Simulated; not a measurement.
According to DFT-r²SCAN with PAW potentials, TbN in the rock salt structure (Fm-3m) relaxes to a = 4.896 Å. Tb has 6 nearest neighbours from 2.45 Å (octahedral); N has 6 nearest neighbours from 2.45 Å (octahedral).

Electronic character: metallic (no gap). The magnetic state found is ferromagnetic. The net moment is 3.03 μB per atom.

Measured, for comparison: a (Å) 4.922 [temperature not stated; as given in F. Natali, B.J. Ruck, N.O.V. Plank et al., Progress in Materials Science (2013), arXiv:1208.2410] against 4.896. The calculation is for a static lattice.

The workflow started from a Materials Project entry (that database holds measured and hypothetical structures alike); the Crystallography Open Database files this formula in space group No. 225, but the cells were not matched. Whether it is the stable phase at ambient conditions was not checked. Symmetry was held in the r²SCAN relaxation; whether a distortion lowers the energy is not shown. The final state is ferromagnetic, chosen from 3 collinear starts compared on coarse meshes (ties went to the first, and starts can fall back to one state), not a proven ground state. Caveat: open 4f shells can settle in a state that is not the lowest. Other orbital occupations within this spin state were not tried. No Hubbard U is applied. Scalar-relativistic: spin–orbit coupling is off unless named, which matters more the heavier the elements.

Potentials: the later of the program's two PAW sets.
